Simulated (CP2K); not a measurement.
# C2H2F2 (vinylidene fluoride): revPBE-D3(BJ)/TZV2P-MOLOPT-PBE-GTH (core potential)

Aim: the vertical ionisation energy of C2H2F2 (vinylidene fluoride) at revPBE-D3(BJ)/TZV2P-MOLOPT-PBE-GTH (core potential), from 2 runs. 

Program for the calculation: CP2K 2026.2.

**The experiment to reproduce.**

NIST CCCBDB quotes, for the gas: dipole moment 1.38 D.

How close the calculation comes is told below.

### 1 The molecule

The species is C2H2F2 (6 atoms), meant as a singlet with charge 0. SMILES: `C=C(F)F`. The shape is that of a PBE0-D4/def2-TZVP optimisation.

Bond lengths: C1–C2 1.315 Å, C2–F3 1.313 Å, C2–F4 1.313 Å, C1–H5 1.079 Å, C1–H6 1.079 Å. Angles: C1–C2–F3 125.2°, C1–C2–F4 125.2°, F3–C2–F4 109.6°, C2–C1–H5 119.7°, C2–C1–H6 119.7°, H5–C1–H6 120.6°.

### 2 A single-point energy at revPBE-D3(BJ)/TZV2P-MOLOPT-PBE-GTH (core potential)

The input, qs.inp:

```
&GLOBAL
  PROJECT qs
  RUN_TYPE ENERGY
  PRINT_LEVEL MEDIUM
&END GLOBAL

&FORCE_EVAL
  METHOD QUICKSTEP
  &DFT
    BASIS_SET_FILE_NAME BASIS_MOLOPT_UZH
    POTENTIAL_FILE_NAME POTENTIAL_UZH
    &QS
      METHOD GPW
      EPS_DEFAULT 1.0E-10
    &END QS
    &MGRID
      CUTOFF 400
      REL_CUTOFF 50
      NGRIDS 4
    &END MGRID
    &POISSON
      PERIODIC NONE
      POISSON_SOLVER MULTIPOLE
    &END POISSON
    &SCF
      SCF_GUESS ATOMIC
      EPS_SCF 1.0E-06
      MAX_SCF 30
      &OT
        MINIMIZER DIIS
        PRECONDITIONER FULL_ALL
      &END OT
      &OUTER_SCF
        EPS_SCF 1.0E-06
        MAX_SCF 10
      &END OUTER_SCF
    &END SCF
    &XC
      &XC_FUNCTIONAL
        &PBE
          PARAMETRIZATION REVPBE
        &END PBE
      &END XC_FUNCTIONAL
      &VDW_POTENTIAL
        POTENTIAL_TYPE PAIR_POTENTIAL
        &PAIR_POTENTIAL
          TYPE DFTD3(BJ)
          PARAMETER_FILE_NAME dftd3.dat
          REFERENCE_FUNCTIONAL revPBE
          R_CUTOFF 15
        &END PAIR_POTENTIAL
      &END VDW_POTENTIAL
    &END XC
    &PRINT
      &MOMENTS
        PERIODIC F
        REFERENCE COM
        MAX_MOMENT 1
      &END MOMENTS
      &MO_CUBES
        NLUMO 3
        NHOMO -1
        WRITE_CUBE F
      &END MO_CUBES
      &HIRSHFELD OFF
      &END HIRSHFELD
    &END PRINT
  &END DFT
  &SUBSYS
    &CELL
      ABC 8.7 9.7 10.1
      PERIODIC NONE
    &END CELL
    &COORD
      C      4.177300     5.389650     4.446000
      C      4.398200     4.524050     5.410500
      F      3.838300     4.555050     6.598000
      F      5.212400     3.496550     5.333400
      H      4.687400     5.279250     3.502000
      H      3.487600     6.203450     4.606200
    &END COORD
    &KIND C
      BASIS_SET TZV2P-MOLOPT-PBE-GTH-q4
      POTENTIAL GTH-PBE-q4
    &END KIND
    &KIND F
      BASIS_SET TZV2P-MOLOPT-PBE-GTH-q7
      POTENTIAL GTH-PBE-q7
    &END KIND
    &KIND H
      BASIS_SET TZV2P-MOLOPT-PBE-GTH-q1
      POTENTIAL GTH-PBE-q1
    &END KIND
  &END SUBSYS
&END FORCE_EVAL
```

The run is started by

```console
$ OMP_NUM_THREADS=1 cp2k.psmp -i qs.inp > qs.out 2>&1
```

Output:

```text
CP2K| version string:                                       CP2K version 2026.2
[...]
 GLOBAL| Method name                                                        CP2K
[...]
 GLOBAL| Run type                                                         ENERGY
[...]
 DFT| Spin restricted Kohn-Sham (RKS) calculation                            RKS
 DFT| Multiplicity                                                             1
[...]
 DFT| Charge                                                                   0
[...]
 FUNCTIONAL| PBE:
[...]
 QS| Method:                                                                 GPW
[...]
 QS| Density cutoff [a.u.]:                                                200.0
[...]
 QS| Relative density cutoff [a.u.]:                                        25.0
[...]
                             - Atoms:                                          6
[...]
                             - Spherical basis functions:                    144
[...]
 Number of electrons:                                                         24
[...]
     1 OT DIIS     0.15E+00    1.0     0.20339687       -57.9571572980 -5.80E+01
[...]
     4 OT DIIS     0.15E+00    1.0     0.00000040       -61.0897216552 -5.72E-10
  *** SCF run converged in     4 steps ***
[...]
  Overlap energy of the core charge distribution:               0.00000224750135
  Self energy of the core charge distribution:               -158.18259810757380
  Core Hamiltonian energy:                                     45.71130885949341
  Hartree energy:                                              64.97075088593012
  Exchange-correlation energy:                                -13.58197825209989
  Dispersion energy:                                           -0.00720728849392
  Total energy:                                               -61.08972165524273
[...]
                     Mulliken Population Analysis
 #  Atom  Element  Kind  Atomic population                           Net charge
       1     C        1          4.031365                             -0.031365
       2     C        1          3.479787                              0.520213
       3     F        2          7.253792                             -0.253792
       4     F        2          7.254279                             -0.254279
       5     H        3          0.990457                              0.009543
       6     H        3          0.990319                              0.009681
 # Total charge                             24.000000                  0.000000
[...]
  Dipole moment [Debye]
    X= -0.1839919E+00 Y=  0.7150185E+00 Z= -0.7968529E+00  Total=      1.0863145
[...]
 WARNING : did not converge in ot_eigensolver
 number of iterations          299  exceeded maximum
 current gradient / target gradient   2.4280655432587636E-004  /    1.0000000000000001E-005
[...]
 HOMO - LUMO gap [eV] :    5.886123
 ENERGY| Total FORCE_EVAL ( QS ) energy [hartree]            -61.089721655242727
[...]
```

Run time: 38 s. Hardware: 1 thread of Arm Neoverse V1, shared host; peak memory 0.7 GiB.

### 3 The doublet cation, same level

The input, gas.inp:

```
&GLOBAL
  PROJECT_NAME gas
  RUN_TYPE ENERGY
  PRINT_LEVEL MEDIUM
&END GLOBAL

&FORCE_EVAL
  METHOD QUICKSTEP
  &DFT
    BASIS_SET_FILE_NAME BASIS_MOLOPT_UZH
    POTENTIAL_FILE_NAME POTENTIAL_UZH
    CHARGE 1
    MULTIPLICITY 2
    UKS T
    &QS
      METHOD GPW
      EPS_DEFAULT 1.0E-10
    &END QS
    &MGRID
      CUTOFF 400
      REL_CUTOFF 50
      NGRIDS 4
    &END MGRID
    &POISSON
      PERIODIC NONE
      POISSON_SOLVER MULTIPOLE
    &END POISSON
    &SCF
      SCF_GUESS ATOMIC
      EPS_SCF 1.0E-06
      MAX_SCF 30
      &OT ON
        MINIMIZER DIIS
        PRECONDITIONER FULL_ALL
      &END OT
      &OUTER_SCF
        EPS_SCF 1.0E-06
        MAX_SCF 8
      &END OUTER_SCF
    &END SCF
    &XC
      &XC_FUNCTIONAL
        &PBE
          PARAMETRIZATION REVPBE
        &END PBE
      &END XC_FUNCTIONAL
      &VDW_POTENTIAL
        POTENTIAL_TYPE PAIR_POTENTIAL
        &PAIR_POTENTIAL
          TYPE DFTD3(BJ)
          PARAMETER_FILE_NAME dftd3.dat
          REFERENCE_FUNCTIONAL revPBE
          R_CUTOFF 15
        &END PAIR_POTENTIAL
      &END VDW_POTENTIAL
    &END XC
    &PRINT
      &MOMENTS
        PERIODIC F
        REFERENCE COM
        MAX_MOMENT 1
      &END MOMENTS
      &MO_CUBES
        NLUMO 5
        NHOMO -1
        WRITE_CUBE F
      &END MO_CUBES
      &HIRSHFELD OFF
      &END HIRSHFELD
    &END PRINT
  &END DFT
  &SUBSYS
    &CELL
      ABC [angstrom] 8.7 9.7 10.1
      PERIODIC NONE
    &END CELL
    &COORD
      C      4.177300     5.389650     4.446000
      C      4.398200     4.524050     5.410500
      F      3.838300     4.555050     6.598000
      F      5.212400     3.496550     5.333400
      H      4.687400     5.279250     3.502000
      H      3.487600     6.203450     4.606200
    &END COORD
    &KIND C
      BASIS_SET TZV2P-MOLOPT-PBE-GTH-q4
      POTENTIAL GTH-PBE-q4
    &END KIND
    &KIND F
      BASIS_SET TZV2P-MOLOPT-PBE-GTH-q7
      POTENTIAL GTH-PBE-q7
    &END KIND
    &KIND H
      BASIS_SET TZV2P-MOLOPT-PBE-GTH-q1
      POTENTIAL GTH-PBE-q1
    &END KIND
  &END SUBSYS
&END FORCE_EVAL
```

The run is started by

```console
$ OMP_NUM_THREADS=1 cp2k.psmp -i gas.inp > gas.out 2>&1
```

Output, shortened:

```text
CP2K| version string:                                       CP2K version 2026.2
[...]
 GLOBAL| Method name                                                        CP2K
[...]
 GLOBAL| Run type                                                         ENERGY
[...]
 DFT| Spin unrestricted (spin-polarized) Kohn-Sham calculation               UKS
 DFT| Multiplicity                                                             2
[...]
 DFT| Charge                                                                   1
[...]
 FUNCTIONAL| PBE:
[...]
 QS| Method:                                                                 GPW
[...]
 QS| Density cutoff [a.u.]:                                                200.0
[...]
 QS| Relative density cutoff [a.u.]:                                        25.0
[...]
                             - Atoms:                                          6
[...]
                             - Spherical basis functions:                    144
[...]
 Number of electrons:                                                         12
[...]
     1 OT DIIS     0.15E+00    1.6     0.11224650       -57.2989692774 -5.73E+01
[...]
     9 OT DIIS     0.15E+00    1.7     0.00000044       -60.7161797284 -8.77E-10
  *** SCF run converged in     9 steps ***
[...]
  Overlap energy of the core charge distribution:               0.00000224750135
  Self energy of the core charge distribution:               -158.18259810757380
  Core Hamiltonian energy:                                     45.16603077978108
  Hartree energy:                                              65.53261428724240
  Exchange-correlation energy:                                -13.22502164682635
  Dispersion energy:                                           -0.00720728849392
  Total energy:                                               -60.71617972836923
[...]
                     Mulliken Population Analysis
 #  Atom  Element  Kind  Atomic population (alpha,beta) Net charge  Spin moment
       1     C        1         2.210392     1.540749     0.248859     0.669643
       2     C        1         1.742525     1.520870     0.736605     0.221654
       3     F        2         3.602312     3.513142    -0.115454     0.089169
[...]
  Dipole moment [Debye]
    X= -0.7197397E+00 Y=  0.2815318E+01 Z= -0.3137030E+01  Total=      4.2760962
[...]
 HOMO - LUMO gap [eV] :    3.526154
 ENERGY| Total FORCE_EVAL ( QS ) energy [hartree]            -60.716179728369234
[...]
```

Wall time 73 s (1 thread of Arm Neoverse V1, shared host); peak memory 0.89 GiB.

### 4 Outcome

Level: revPBE-D3(BJ)/TZV2P-MOLOPT-PBE-GTH (core potential).

| quantity | value |
| --- | --- |
| singlet C2H2F2: total energy | -61.08972 Eh |
| singlet C2H2F2: dipole moment | 1.09 D |
| singlet C2H2F2: HOMO energy | -6.41 eV |
| singlet C2H2F2: LUMO energy | -0.52 eV |
| singlet C2H2F2: HOMO–LUMO gap | 5.89 eV |
| singlet C2H2F2: dispersion energy | -18.92 kJ/mol |
| doublet cation: total energy | -60.71618 Eh |
| doublet cation: HOMO energy (highest over α and β) | -15.69 eV |
| doublet cation: LUMO energy (lowest over α and β) | -13.86 eV |
| doublet cation: dispersion energy | -18.92 kJ/mol |
| doublet cation: ⟨S²⟩ | 0.752 |
| vertical ionisation energy (to the doublet cation) | 10.165 eV |

What this shows: Removing an electron at fixed nuclei costs 10.16 eV (981 kJ/mol). −ε(HOMO) before ionisation, 6.41 eV, is 3.76 eV below this ionisation energy. At revPBE-D3(BJ)/TZV2P-MOLOPT-PBE-GTH: Experiment gives 1.38 D for the dipole moment (NIST CCCBDB), so the computed value is 0.29 D (21 %) too low.
